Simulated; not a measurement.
# AlBH2 (singlet): correlated methods under varied settings at scale of all distances = 1.000

Aim: run AlBH2 (singlet) at one geometry under a spread of methods and options, and see what each costs and gives.

Program: an electronic-structure code, Gaussian basis. Level of theory: the settings change from run to run. These are calculated values, not measurements.

13 further runs of the same task are left out: 1 for a mislabelled method, 10 that didn't finish, 2 set aside as unsound or not needed.

### Step 1. The geometry

The geometry derives from a PBE0/def2-TZVP stationary point (not a proven minimum). All distances are scaled together.

4 atoms, charge 0, spin multiplicity 1.

Atoms are counted from 1 here; the program's logs count them from 0.

Bond lengths: B1–Al2 2.240 Å, B1–H3 1.206 Å, B1–H4 1.206 Å. Angles: Al2–B1–H3 123.6°, Al2–B1–H4 123.6°, H3–B1–H4 112.9°.

### Step 2. BCCD/def2-TZVP

Input file in.yaml:

```yaml
crystal:
  periodic: [false, false, false]
  atoms:
    - {symbol: B, position_ang: [0.000000, 0.000000, 1.484785]}
    - {symbol: Al, position_ang: [0.000000, 0.000000, -0.755666]}
    - {symbol: H, position_ang: [0.000000, 1.004980, 2.151421]}
    - {symbol: H, position_ang: [0.000000, -1.004980, 2.151421]}
basis:
  gaussian: {orbitals: def2-TZVP, fitting: {mean_field: def2-universal-jkfit}}
magnetization: {spin_polarized: false}
hamiltonian: {xc: {name: B3LYP}}
correlation: {method: bccd, electrons: outside_noble_gas}
```

Command:

```
> dft run in.yaml --threads 1 --pin off --events-out ev --progress --plain --max-ram 2393MiB
```

What it wrote (excerpt; [...] marks lines left out):

```text
Functional definition: B3LYP
  name "B3LYP"
  cite "Stephens, Devlin, Chabalowski & Frisch, J. Phys. Chem. 98, 11623 (1994) doi:10.1021/j100096a001"
  cite "Becke, Phys. Rev. A 38, 3098 (1988) doi:10.1103/PhysRevA.38.3098"
  cite "Lee, Yang & Parr, Phys. Rev. B 37, 785 (1988) doi:10.1103/PhysRevB.37.785"
  cite "Vosko, Wilk & Nusair, Can. J. Phys. 58, 1200 (1980) doi:10.1139/p80-159"
[...]
239 factors; integrals over basis functions are off by at most 4.3e-1 eV
[...]
mean field -7304.15778079 eV, -268.4228475079 hartree, gradient 1.9e-6 eV, S^2 0.000000; 2 other end points of the search recorded, 0 dependent functions left out; unrestricted orbitals would lower it
[...]
6 core orbitals not correlated: weight in the atoms' cores, before any rotation towards them, 1.000 or more for the frozen orbitals, at most 0.000 for the correlated occupied ones
reference -7283.88349029 eV, -267.6777810746 hartree; 4, 4 occupied and 70, 70 virtual orbitals, 239 factors
second order -4.08915500 eV of doubles, -0.15852978 eV of singles
cycle   1  -4.84400790 eV  change   -6.0e-1 eV  update   7.3e-2
[...]
cycle  12  -5.13842161 eV  change    1.1e-6 eV  update   3.6e-6
Total energy: -7289.02191190 eV, -267.8666145859 hartree
```

It took 3.3 s on 1 thread of Arm Neoverse V2, shared host.

From the report: correlation -5.1384 eV; largest double amplitude 0.08.

### Step 3. CCSD/cc-pVDZ

Edit in.yaml of step 2 so:

```diff
@@ -8,5 +8,6 @@
 basis:
-  gaussian: {orbitals: def2-TZVP, fitting: {mean_field: def2-universal-jkfit}}
+  gaussian: {orbitals: cc-pVDZ, fitting: {mean_field: def2-universal-jkfit}}
 magnetization: {spin_polarized: false}
-hamiltonian: {xc: {name: B3LYP}}
-correlation: {method: bccd, electrons: outside_noble_gas}
+hamiltonian: {xc: {name: PBE0}}
+correlation: {method: ccsd, electrons: all, diis_vectors: 12}
+output: {forces: true}
```

Launched as before.

What it wrote (excerpt; [...] marks lines left out):

```text
Functional definition: PBE0
  name "PBE0"
  cite "Adamo & Barone, J. Chem. Phys. 110, 6158 (1999) doi:10.1063/1.478522"
  cite "Perdew, Burke & Ernzerhof, Phys. Rev. Lett. 77, 3865 (1996) doi:10.1103/PhysRevLett.77.3865"
  parent pbe
[...]
239 factors; integrals over basis functions are off by at most 2.7e-1 eV
[...]
mean field -7298.67593442 eV, -268.2213933695 hartree, gradient 2.4e-6 eV, S^2 0.000000; 0 other end points of the search recorded, 0 dependent functions left out; unrestricted orbitals would lower it
[...]
reference -7283.81992324 eV, -267.6754450285 hartree; 10, 10 occupied and 32, 32 virtual orbitals, 239 factors
second order -3.69454276 eV of doubles, -0.12742738 eV of singles
cycle   1  -4.46356163 eV  change   -6.4e-1 eV  update   7.3e-2
[...]
cycle  13  -4.75911322 eV  change    1.1e-6 eV  update   9.8e-7
[...]
Total energy: -7288.57903646 eV, -267.8503392135 hartree
Atom 0 at     0.000000     0.000000     1.484785 Å, force    -0.000000    -0.000000    -0.236888 eV/Å
Atom 1 at     0.000000     0.000000    -0.755666 Å, force    -0.000000    -0.000000    -0.103582 eV/Å
Atom 2 at     0.000000     1.004980     2.151421 Å, force     0.000000     0.270760     0.170235 eV/Å
Atom 3 at     0.000000    -1.004980     2.151421 Å, force     0.000000    -0.270760     0.170235 eV/Å
Dipole moment:     0.000000     0.000000     0.047448 e Å
```

Wall time 1.9 s (1 thread of Arm Neoverse V2, shared host).

From the report: correlation -4.7591 eV; T1 0.008; largest double amplitude 0.09. The orbitals are Kohn-Sham ones, so correlation energy and T1 don't compare with those on Hartree-Fock orbitals.

### Step 4. BCCD on RHF/6-31G

Edit in.yaml of step 3 so:

```diff
@@ -8,6 +8,6 @@
 basis:
-  gaussian: {orbitals: cc-pVDZ, fitting: {mean_field: def2-universal-jkfit}}
+  gaussian: {orbitals: 6-31G}
 magnetization: {spin_polarized: false}
-hamiltonian: {xc: {name: PBE0}}
-correlation: {method: ccsd, electrons: all, diis_vectors: 12}
+correlation: {method: bccd, electrons: all}
+scf: {lower_state_search: light}
 output: {forces: true}
```

The command is unchanged.

What it wrote (excerpt; [...] marks lines left out):

```text
Functional definition: HF
  name "HF"
  cite "Fock, Z. Phys. 61, 126 (1930) doi:10.1007/BF01340294"
  parent pbe
[...]
328 factors; integrals over basis functions are off by at most 2.6e-4 eV
[...]
mean field -7283.06054585 eV, -267.6475384244 hartree, gradient 2.9e-6 eV, S^2 0.000000; 0 other end points of the search recorded, 0 dependent functions left out; unrestricted orbitals would lower it
reference -7283.06054585 eV, -267.6475384244 hartree; 10, 10 occupied and 16, 16 virtual orbitals, 328 factors
second order -2.19048582 eV of doubles, -0.00000000 eV of singles
cycle   1  -2.69156293 eV  change   -5.0e-1 eV  update   7.3e-2
[...]
cycle  12  -2.96121516 eV  change   -1.8e-6 eV  update   1.4e-6
[...]
Total energy: -7286.02176102 eV, -267.7563610744 hartree
Atom 0 at     0.000000     0.000000     1.484785 Å, force    -0.000000    -0.000000     0.190933 eV/Å
Atom 1 at     0.000000     0.000000    -0.755666 Å, force    -0.000000     0.000000    -0.359518 eV/Å
Atom 2 at     0.000000     1.004980     2.151421 Å, force    -0.000000     0.231913     0.084292 eV/Å
Atom 3 at     0.000000    -1.004980     2.151421 Å, force     0.000000    -0.231913     0.084292 eV/Å
Dipole moment:    -0.000000    -0.000000     0.090262 e Å
```

Wall time 0.63 s (1 thread of Arm Neoverse V2, shared host).

From the report: correlation -2.9612 eV; largest double amplitude 0.10.

### Step 5. BCCD(T) on RHF/cc-pVDZ

Edit in.yaml of step 4 so:

```diff
@@ -8,6 +8,5 @@
 basis:
-  gaussian: {orbitals: 6-31G}
+  gaussian: {orbitals: cc-pVDZ}
 magnetization: {spin_polarized: false}
-correlation: {method: bccd, electrons: all}
-scf: {lower_state_search: light}
-output: {forces: true}
+correlation: {method: bccd_t, electrons: outside_noble_gas}
+scf: {lower_state_search: off}
```

Same command.

What it wrote (excerpt; [...] marks lines left out):

```text
Functional definition: HF
  name "HF"
  cite "Fock, Z. Phys. 61, 126 (1930) doi:10.1007/BF01340294"
  parent pbe
[...]
401 factors; integrals over basis functions are off by at most 9.1e-4 eV
[...]
mean field -7283.98062146 eV, -267.6813505794 hartree, gradient 1.0e-6 eV, S^2 0.000000; 0 other end points of the search recorded, 0 dependent functions left out
6 core orbitals not correlated: weight in the atoms' cores, before any rotation towards them, 1.000 or more for the frozen orbitals, at most 0.000 for the correlated occupied ones
reference -7283.98062146 eV, -267.6813505794 hartree; 4, 4 occupied and 32, 32 virtual orbitals, 401 factors
second order -3.40455120 eV of doubles, -0.00000000 eV of singles
cycle   1  -4.11703325 eV  change   -7.1e-1 eV  update   7.8e-2
[...]
cycle  11  -4.43186610 eV  change    8.0e-6 eV  update   7.3e-6
perturbative correction -0.10179778 eV, -0.0037409995 hartree
Total energy: -7288.51428535 eV, -267.8479596542 hartree
Checks for a lower state left out: stability, starts, cluster_reference, orbital_swaps, neighbouring_geometries, increment
```

It took 0.36 s on 1 thread of Arm Neoverse V2, shared host.

From the report: correlation -4.5337 eV; largest double amplitude 0.09.

### Step 6. BCCD(T) on UHF/cc-pVDZ

Edit in.yaml of step 5 so:

```diff
@@ -9,4 +9,3 @@
   gaussian: {orbitals: cc-pVDZ}
-magnetization: {spin_polarized: false}
-correlation: {method: bccd_t, electrons: outside_noble_gas}
-scf: {lower_state_search: off}
+magnetization: {spin_polarized: true, initial_magnetization: 0}
+correlation: {method: bccd_t, electrons: outside_noble_gas, diis_vectors: 1}
```

Same command.

What it wrote (excerpt; [...] marks lines left out):

```text
Functional definition: HF
  name "HF"
  cite "Fock, Z. Phys. 61, 126 (1930) doi:10.1007/BF01340294"
  parent pbe
[...]
401 factors; integrals over basis functions are off by at most 9.1e-4 eV
[...]
mean field -7284.16350070 eV, -267.6880712674 hartree, gradient 5.5e-6 eV, S^2 0.653493; 19 other end points of the search recorded, 0 dependent functions left out
determinant -7284.16350070 eV, -267.6880712674 hartree, with singles and doubles -7288.33010755 eV, -267.8411912450 hartree
determinant -7283.41233129 eV, -267.6604663006 hartree, with singles and doubles -7287.54553303 eV, -267.8123586629 hartree
determinant -7282.46810244 eV, -267.6257665304 hartree, with singles and doubles -7286.47097140 eV, -267.7728692516 hartree
determinant -7281.34539469 eV, -267.5845077817 hartree, with singles and doubles -7285.20309940 eV, -267.7262758149 hartree
determinant -7281.28824185 eV, -267.5824074534 hartree, with singles and doubles -7285.33595071 eV, -267.7311580105 hartree
6 core orbitals not correlated: weight in the atoms' cores, before any rotation towards them, 1.000 or more for the frozen orbitals, at most 0.000 for the correlated occupied ones
reference -7284.16350070 eV, -267.6880712674 hartree; 4, 4 occupied and 32, 32 virtual orbitals, 401 factors
second order -3.09601461 eV of doubles, -0.00000000 eV of singles
cycle   1  -4.23067493 eV  change   -6.4e-2 eV  update   2.7e-2
[...]
cycle  73  -4.24854251 eV  change    7.7e-7 eV  update   2.3e-6
perturbative correction -0.10181017 eV, -0.0037414547 hartree
Total energy: -7288.51385338 eV, -267.8479437795 hartree
```

Run time: 4.2 s. Hardware: 1 thread of Arm Neoverse V2, shared host.

From the report: ⟨S²⟩ of the determinant 0.653 (pure singlet: 0.00); correlation -4.3504 eV; largest double amplitude 0.09. The determinant is far from a pure spin state, so its energy mixes those of several spin states (harmless only where they are near-degenerate, as at dissociation).

### Step 7. MP2 on RHF/def2-SVPD

Edit in.yaml of step 6 so:

```diff
@@ -8,4 +8,4 @@
 basis:
-  gaussian: {orbitals: cc-pVDZ}
-magnetization: {spin_polarized: true, initial_magnetization: 0}
-correlation: {method: bccd_t, electrons: outside_noble_gas, diis_vectors: 1}
+  gaussian: {orbitals: def2-SVPD}
+magnetization: {spin_polarized: false}
+correlation: {method: mp2, electrons: outside_noble_gas}
```

The command is unchanged.

What it wrote:

```text
Functional definition: HF
  name "HF"
  cite "Fock, Z. Phys. 61, 126 (1930) doi:10.1007/BF01340294"
  parent pbe
  exchange = exact_x
  correlation = 0
571 factors; integrals over basis functions are off by at most 1.1e-3 eV
mean field evaluation 1: about -7280.4916 eV, gradient 1.1e1 eV
mean field evaluation 2: about -7280.4920 eV, gradient 1.1e1 eV
mean field evaluation 4: about -7281.2390 eV, gradient 8.3e-1 eV
mean field evaluation 8: about -7281.2452 eV, gradient 4.4e-4 eV
mean field evaluation 16: about -7277.6486 eV, gradient 3.6e-5 eV
mean field -7281.24518751 eV, -267.5808252359 hartree, gradient 8.6e-7 eV, S^2 0.000000; 2 other end points of the search recorded, 0 dependent functions left out; unrestricted orbitals would lower it
6 core orbitals not correlated: weight in the atoms' cores, before any rotation towards them, 1.000 or more for the frozen orbitals, at most 0.000 for the correlated occupied ones
reference -7281.24518751 eV, -267.5808252359 hartree; 4, 4 occupied and 50, 50 virtual orbitals, 571 factors
second order -3.49874439 eV of doubles, -0.00000000 eV of singles
Total energy: -7284.74393191 eV, -267.7094017208 hartree
```

Wall time 0.45 s (1 thread of Arm Neoverse V2, shared host).

### Step 8. The runs in one table

Where basis and cores are those of an earlier RCCSDT(Q)/cc-pVDZ run (-7288.5434 eV), and the state is the same kind, the miss against it is given.

| level | correlated | functions | energy (eV) | from RCCSDT(Q) (meV) | time |
| --- | --- | --- | --- | --- | --- |
| BCCD/def2-TZVP (on B3LYP orbitals) | outside noble gas | 80 | -7289.0219 |  | 3.3 s |
| CCSD/cc-pVDZ (on PBE0 orbitals) | all | 42 | -7288.5790 |  | 1.9 s |
| BCCD on RHF/6-31G | all | 26 | -7286.0218 |  | 0.63 s |
| BCCD(T) on RHF/cc-pVDZ | outside noble gas | 42 | -7288.5143 | 29.1 | 0.36 s |
| BCCD(T) on UHF/cc-pVDZ | outside noble gas | 42 | -7288.5139 | 29.5 | 4.2 s |
| MP2 on RHF/def2-SVPD | outside noble gas | 60 | -7284.7439 |  | 0.45 s |

### Step 9. Summary of results

```
quantity                           value
    runs                               6
quickest  BCCD(T) on RHF/cc-pVDZ, 0.36 s
 slowest   BCCD(T) on UHF/cc-pVDZ, 4.2 s
```

Total energies in different bases, with other cores or another treatment of relativity can't be set against each other. BCCD(T) on UHF/cc-pVDZ took 12 times as long as BCCD(T) on RHF/cc-pVDZ; the jobs differ in more than the method. Among the correlated runs with a miss given, it spans +29 to +30 meV.
